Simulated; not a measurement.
# C3H5NO: single points with varied inputs

How do the results and run time of C3H5NO respond when the settings are drawn wide?

Program: an electronic-structure code, Gaussian basis. Level of theory: the settings change from run to run. These are calculated values, not measurements.

### Step 1. The relaxed structure

The geometry comes from an earlier relaxation with PBE0-D4 in a triple-zeta def2 set; it is a stationary point, not always the lowest conformer.

SMILES `NCC=C=O`, 10 atoms, charge 0, spin multiplicity 1.

Atoms are counted from 1 here; the program's logs count them from 0.

Bond lengths: N1–C2 1.458 Å, N1–H6 1.014 Å, N1–H7 1.013 Å, C2–C3 1.503 Å, C2–H8 1.093 Å, C2–H9 1.100 Å, C3–C4 1.309 Å, C3–H10 1.083 Å, C4–O5 1.158 Å. Angles: C2–N1–H6 110.2°, C2–N1–H7 110.3°, H6–N1–H7 107.2°, N1–C2–C3 111.8°, N1–C2–H8 107.9°, N1–C2–H9 113.7°, C3–C2–H8 109.6°, C3–C2–H9 107.3°, H8–C2–H9 106.4°, C2–C3–C4 122.2°, C2–C3–H10 121.2°, C4–C3–H10 116.6°, C3–C4–O5 178.8°.

### Step 2. wB97M-V/def2-TZVPD

This run has density fitting with cc-pVTZ-jkfit, a point charge of 1.00 e beside it.

Contents of in.yaml:

```yaml
crystal:
  periodic: [false, false, false]
  atoms:
    - {symbol: N, position_ang: [-0.213877, 0.207279, 1.482892]}
    - {symbol: C, position_ang: [-0.228382, 0.608676, 0.081629]}
    - {symbol: C, position_ang: [0.538242, -0.352335, -0.782572]}
    - {symbol: C, position_ang: [-0.048165, -1.325997, -1.431808]}
    - {symbol: O, position_ang: [-0.578114, -2.170640, -2.020017]}
    - {symbol: H, position_ang: [-0.662265, 0.914070, 2.054969]}
    - {symbol: H, position_ang: [0.739895, 0.117094, 1.811974]}
    - {symbol: H, position_ang: [-1.270717, 0.644433, -0.246218]}
    - {symbol: H, position_ang: [0.188163, 1.611046, -0.095606]}
    - {symbol: H, position_ang: [1.618318, -0.304526, -0.852342]}
basis:
  gaussian: {orbitals: def2-TZVPD, fitting: {mean_field: cc-pVTZ-jkfit}, point_charges: [{charge: 1.00, position_ang: [6.028, -0.634, -0.969]}]}
hamiltonian: {xc: {name: wB97M-V}}
output: {forces: true}
```

On the command line:

```console
> dft run in.yaml --threads 2 --pin off --events-out ev --progress --plain --max-ram 4352MiB
```

The program printed, shortened:

```text
Functional definition: wB97M-V
  name "wB97M-V"
  cite "Mardirossian & Head-Gordon, J. Chem. Phys. 144, 214110 (2016) doi:10.1063/1.4952647"
  cite "Becke, J. Chem. Phys. 107, 8554 (1997) doi:10.1063/1.475007"
  cite "Vydrov & Van Voorhis, J. Chem. Phys. 133, 244103 (2010) doi:10.1063/1.3521275"
  # Of w^i u^j: cxij and so on, Table III.
[...]
  gx(w, u) = 1 - cx + cx01*u + cx10*w
  gss(w, u) = css00 + css04*u^4 + css10*w + css20*w^2 + css43*w^4*u^3
  gos(w, u) = cos00 + cos10*w + (cos20 + cos21*u)*w^2 + (cos60 + cos61*u)*w^6
[...]
      + integral(e_c_pw_mod_opposite_spin*gos(b97_w_opposite, b97_u_opposite)) + vv10(b, c)
545 factors; integrals over basis functions are off by at most 6.8e-1 eV
545 factors; integrals over basis functions are off by at most 8.9e-4 eV
[...]
mean field -6728.38454961 eV, -247.2635715355 hartree, gradient 8.1e-5 eV, S^2 0.000000; 0 other end points of the search recorded, 0 dependent functions left out
[...]
reference -6728.38461289 eV, -247.2635738609 hartree; 19, 19 occupied and 214, 214 virtual orbitals, 545 factors
Total energy: -6728.38461289 eV, -247.2635738609 hartree
Atom 0 at    -0.213877     0.207279     1.482892 Å, force     0.066555     0.010400     0.100266 eV/Å
Atom 1 at    -0.228382     0.608676     0.081629 Å, force    -0.136168     0.239010    -0.132723 eV/Å
Atom 2 at     0.538242    -0.352335    -0.782572 Å, force     0.262839     0.092081     0.069051 eV/Å
Atom 3 at    -0.048165    -1.325997    -1.431808 Å, force    -0.260360    -0.382269    -0.257933 eV/Å
Atom 4 at    -0.578114    -2.170640    -2.020017 Å, force     0.144369     0.173291     0.122677 eV/Å
Atom 5 at    -0.662265     0.914070     2.054969 Å, force    -0.026547    -0.040671     0.028853 eV/Å
Atom 6 at     0.739895     0.117094     1.811974 Å, force    -0.016138    -0.004092     0.056590 eV/Å
Atom 7 at    -1.270717     0.644433    -0.246218 Å, force     0.093702     0.000713     0.009335 eV/Å
Atom 8 at     0.188163     1.611046    -0.095606 Å, force    -0.067287    -0.063429     0.034392 eV/Å
Atom 9 at     1.618318    -0.304526    -0.852342 Å, force    -0.077828    -0.008589    -0.020770 eV/Å
Dipole moment:     0.075457     0.464155     0.190160 e Å
```

It took 15 s on 2 threads of Arm Neoverse V2, shared host; peak memory 0.6 GiB.

Largest force 0.530 eV/Å, dipole 2.44 D.

### Step 3. r2SCAN0/def2-mTZVP

This run has D4 dispersion.

Edit in.yaml of step 2 so:

```diff
@@ -14,4 +14,3 @@
 basis:
-  gaussian: {orbitals: def2-TZVPD, fitting: {mean_field: cc-pVTZ-jkfit}, point_charges: [{charge: 1.00, position_ang: [6.028, -0.634, -0.969]}]}
-hamiltonian: {xc: {name: wB97M-V}}
-output: {forces: true}
+  gaussian: {orbitals: def2-mTZVP}
+hamiltonian: {xc: {name: r2SCAN0}, dispersion: d4}
```

The command is unchanged.

The program printed, shortened:

```text
Functional definition: r2SCAN0
  name "r2SCAN0"
  cite "Bursch, Neugebauer, Ehlert & Grimme, J. Chem. Phys. 156, 134105 (2022) doi:10.1063/5.0086040"
  cite "Furness, Kaplan, Ning, Perdew & Sun, J. Phys. Chem. Lett. 11, 8208 (2020) doi:10.1021/acs.jpclett.0c02405"
  cite "Furness, Kaplan, Ning, Perdew & Sun, J. Phys. Chem. Lett. 11, 9248 (2020) doi:10.1021/acs.jpclett.0c03077"
  parent r2scan
[...]
1062 factors; their error is unknown
[...]
mean field -6725.59956750 eV, -247.1612253307 hartree, gradient 1.7e-5 eV, S^2 0.000000; 0 other end points of the search recorded, 0 dependent functions left out
reference -6725.59957563 eV, -247.1612256291 hartree; 19, 19 occupied and 96, 96 virtual orbitals, 1062 factors
Total energy: -6725.64691391 eV, -247.1629652791 hartree
```

Run time: 3.5 s. Hardware: 2 threads of Arm Neoverse V2, shared host.

### Step 4. LC-wPBE/STO-3G

This run has unrestricted orbitals, relativity set to scalar.

Edit in.yaml of step 3 so:

```diff
@@ -14,3 +14,5 @@
 basis:
-  gaussian: {orbitals: def2-mTZVP}
-hamiltonian: {xc: {name: r2SCAN0}, dispersion: d4}
+  gaussian: {orbitals: STO-3G}
+magnetization: {spin_polarized: true, initial_magnetization: 0}
+hamiltonian: {xc: {name: LC-wPBE}, pseudopotentials: {relativity: scalar}}
+output: {forces: true}
```

Same command.

The program printed, shortened:

```text
Functional definition: LC-wPBE
  name "LC-wPBE"
  cite "Vydrov & Scuseria, J. Chem. Phys. 125, 234109 (2006) doi:10.1063/1.2409292"
  cite "Heyd & Scuseria, J. Chem. Phys. 120, 7274 (2004) doi:10.1063/1.1668634"
  cite "Ernzerhof & Perdew, J. Chem. Phys. 109, 3313 (1998) doi:10.1063/1.476928"
  cite "Perdew, Burke & Ernzerhof, Phys. Rev. Lett. 77, 3865 (1996) doi:10.1103/PhysRevLett.77.3865"
  parent pbe
[...]
424 factors; integrals over basis functions are off by at most 4.1e-5 eV
182 factors; integrals over basis functions are off by at most 4.1e-6 eV
[...]
mean field -6638.60075876 eV, -243.9640780791 hartree, gradient 6.8e-5 eV, S^2 0.000000; 0 other end points of the search recorded, 0 dependent functions left out
[...]
reference -6638.60075876 eV, -243.9640780792 hartree; 19, 19 occupied and 11, 11 virtual orbitals, 424 factors
Total energy: -6638.60075876 eV, -243.9640780792 hartree
Relativity: scalar
Atom 0 at    -0.213877     0.207279     1.482892 Å, force    -0.933898    -1.594782     0.019389 eV/Å
Atom 1 at    -0.228382     0.608676     0.081629 Å, force     0.018781     0.569081    -0.716063 eV/Å
Atom 2 at     0.538242    -0.352335    -0.782572 Å, force     0.583902    -0.043232    -0.101104 eV/Å
Atom 3 at    -0.048165    -1.325997    -1.431808 Å, force     2.472292     4.038305     2.892350 eV/Å
Atom 4 at    -0.578114    -2.170640    -2.020017 Å, force    -2.963499    -4.751303    -3.334694 eV/Å
Atom 5 at    -0.662265     0.914070     2.054969 Å, force    -0.661625     1.176467     0.811387 eV/Å
Atom 6 at     0.739895     0.117094     1.811974 Å, force     1.531242    -0.023174     0.429316 eV/Å
Atom 7 at    -1.270717     0.644433    -0.246218 Å, force    -0.402679     0.031689    -0.088562 eV/Å
Atom 8 at     0.188163     1.611046    -0.095606 Å, force     0.135134     0.445703     0.006423 eV/Å
Atom 9 at     1.618318    -0.304526    -0.852342 Å, force     0.220350     0.151246     0.081558 eV/Å
Dipole moment:     0.198719     0.337761     0.053512 e Å
```

It took 1.4 s on 2 threads of Arm Neoverse V2, shared host.

Largest force 6.517 eV/Å, dipole 1.90 D, ⟨S²⟩ 0.000.

### Step 5. r2SCAN50/def2-SVP

Set apart from the defaults: density fitting with def2-universal-jkfit, D3(BJ) with three-body dispersion.

Edit in.yaml of step 4 so:

```diff
@@ -14,5 +14,4 @@
 basis:
-  gaussian: {orbitals: STO-3G}
-magnetization: {spin_polarized: true, initial_magnetization: 0}
-hamiltonian: {xc: {name: LC-wPBE}, pseudopotentials: {relativity: scalar}}
+  gaussian: {orbitals: def2-SVP, fitting: {mean_field: def2-universal-jkfit}}
+hamiltonian: {xc: {name: r2SCAN50}, dispersion: d3bjatm}
 output: {forces: true}
```

Same command.

The program printed, shortened:

```text
Functional definition: r2SCAN50
  name "r2SCAN50"
  cite "Bursch, Neugebauer, Ehlert & Grimme, J. Chem. Phys. 156, 134105 (2022) doi:10.1063/5.0086040"
  cite "Furness, Kaplan, Ning, Perdew & Sun, J. Phys. Chem. Lett. 11, 8208 (2020) doi:10.1021/acs.jpclett.0c02405"
  cite "Furness, Kaplan, Ning, Perdew & Sun, J. Phys. Chem. Lett. 11, 9248 (2020) doi:10.1021/acs.jpclett.0c03077"
  parent r2scan
[...]
469 factors; integrals over basis functions are off by at most 2.3e-1 eV
[...]
mean field -6717.58210924 eV, -246.8665891740 hartree, gradient 3.1e-5 eV, S^2 0.000000; 0 other end points of the search recorded, 0 dependent functions left out
[...]
reference -6717.58211387 eV, -246.8665893440 hartree; 19, 19 occupied and 76, 76 virtual orbitals, 469 factors
Total energy: -6717.64255490 eV, -246.8688105109 hartree
Atom 0 at    -0.213877     0.207279     1.482892 Å, force     0.085063     0.261625    -0.310177 eV/Å
Atom 1 at    -0.228382     0.608676     0.081629 Å, force     0.088064    -0.201882     0.489177 eV/Å
Atom 2 at     0.538242    -0.352335    -0.782572 Å, force    -0.225240     0.039458     0.004819 eV/Å
Atom 3 at    -0.048165    -1.325997    -1.431808 Å, force    -0.447542    -0.766145    -0.506705 eV/Å
Atom 4 at    -0.578114    -2.170640    -2.020017 Å, force     0.544117     0.843569     0.577317 eV/Å
Atom 5 at    -0.662265     0.914070     2.054969 Å, force     0.134274    -0.174118    -0.140352 eV/Å
Atom 6 at     0.739895     0.117094     1.811974 Å, force    -0.229107     0.048560    -0.068072 eV/Å
Atom 7 at    -1.270717     0.644433    -0.246218 Å, force     0.048736     0.023357    -0.012374 eV/Å
Atom 8 at     0.188163     1.611046    -0.095606 Å, force    -0.031285    -0.047627    -0.016247 eV/Å
Atom 9 at     1.618318    -0.304526    -0.852342 Å, force     0.032920    -0.026797    -0.017385 eV/Å
Dipole moment:     0.273509     0.504104     0.208424 e Å
```

Run time: 2.5 s. Hardware: 2 threads of Arm Neoverse V2, shared host.

Largest force 1.158 eV/Å, dipole 2.93 D.

### Step 6. B2GP-PLYP/ANO-RCC-VTZP

This run has unrestricted orbitals, high accuracy, the search for lower states set to full.

Edit in.yaml of step 5 so:

```diff
@@ -14,4 +14,7 @@
 basis:
-  gaussian: {orbitals: def2-SVP, fitting: {mean_field: def2-universal-jkfit}}
-hamiltonian: {xc: {name: r2SCAN50}, dispersion: d3bjatm}
+  gaussian: {orbitals: ANO-RCC-VTZP}
+magnetization: {spin_polarized: true, initial_magnetization: 0}
+hamiltonian: {xc: {name: B2GP-PLYP}}
+accuracy: high
+scf: {lower_state_search: full}
 output: {forces: true}
```

The command is unchanged.

The program printed, shortened:

```text
Functional definition: B2GP-PLYP
  name "B2GP-PLYP"
  cite "Karton, Tarnopolsky, Lamère, Schatz & Martin, J. Phys. Chem. A 112, 12868 (2008) doi:10.1021/jp801805p"
  cite "Becke, Phys. Rev. A 38, 3098 (1988) doi:10.1103/PhysRevA.38.3098"
  cite "Lee, Yang & Parr, Phys. Rev. B 37, 785 (1988) doi:10.1103/PhysRevB.37.785"
[...]
4200 factors; integrals over basis functions are off by at most 2.8e-9 eV
[...]
mean field -6717.68152776 eV, -246.8702427370 hartree, gradient 1.3e-8 eV, S^2 0.000000; 0 other end points of the search recorded, 0 dependent functions left out
5 core orbitals not correlated: weight in the atoms' cores, before any rotation towards them, 1.000 or more for the frozen orbitals, at most 0.000 for the correlated occupied ones
reference -6717.68155204 eV, -246.8702436294 hartree; 14, 14 occupied and 201, 201 virtual orbitals, 4200 factors
[...]
Relativity: scalar
Atom 0 at    -0.213877     0.207279     1.482892 Å, force     0.063433     0.038118     0.249247 eV/Å
Atom 1 at    -0.228382     0.608676     0.081629 Å, force    -0.131683     0.273834    -0.288412 eV/Å
Atom 2 at     0.538242    -0.352335    -0.782572 Å, force     0.284122     0.074840     0.037238 eV/Å
Atom 3 at    -0.048165    -1.325997    -1.431808 Å, force     0.133210     0.196373     0.142252 eV/Å
Atom 4 at    -0.578114    -2.170640    -2.020017 Å, force    -0.186403    -0.293878    -0.203328 eV/Å
Atom 5 at    -0.662265     0.914070     2.054969 Å, force     0.073763    -0.092993    -0.051671 eV/Å
Atom 6 at     0.739895     0.117094     1.811974 Å, force    -0.129518     0.017583    -0.021908 eV/Å
Atom 7 at    -1.270717     0.644433    -0.246218 Å, force     0.168191    -0.011316     0.067319 eV/Å
Atom 8 at     0.188163     1.611046    -0.095606 Å, force    -0.078559    -0.184327     0.063313 eV/Å
Atom 9 at     1.618318    -0.304526    -0.852342 Å, force    -0.196557    -0.018234     0.005950 eV/Å
Dipole moment:     0.244620     0.463628     0.172067 e Å
```

It took 7.1 min on 2 threads of Arm Neoverse V2, shared host; peak memory 2.1 GiB.

Largest force 0.419 eV/Å, dipole 2.65 D, ⟨S²⟩ 0.000.

[end of part 1 of 2]
